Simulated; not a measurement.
With PBE in a plane-wave PAW code, ScCuO2 in the trigonal phase (R-3m; Sc on 3b, Cu on 3a, O on 6c) relaxes to a = 3.244 Å, c = 17.145 Å. Sc has 6 nearest neighbours from 2.13 Å (octahedral); Cu has 2 nearest neighbours from 1.84 Å (linear). Its formation energy from the elements is -2.35 eV/atom, with no fitted shifts.

The Kohn–Sham gap is 2.24 eV (direct). The valence maximum lies at L and the conduction minimum at L (3 equivalent valleys). Electrons at the band edge weigh 0.36, 1.0, 2.1 mₑ (principal values).

The bulk modulus is 129 GPa.

Measured, for comparison: gap (eV) 3.93 [optical gap; temperature not stated; as given in Xiaoming Wang, Weiwei Meng, Yanfa Yan, Journal of Applied Physics (2017), arXiv:1706.03877] against 2.24. The calculation is for a static lattice.

The first step of the workflow began from a Materials Project structure, measured or hypothetical; the Crystallography Open Database files this formula in space group No. 166, but the cells were not matched. Whether it is the stable phase at ambient conditions was not checked. The PBE relaxation kept the symmetry of its start; whether a distortion lowers the energy is not shown. No spin polarisation was allowed. No Hubbard U is applied. The references are the lowest solids computed at this level, not always the standard phases (solids in place of the gases).

Potentials: the later of the program's two PAW sets.
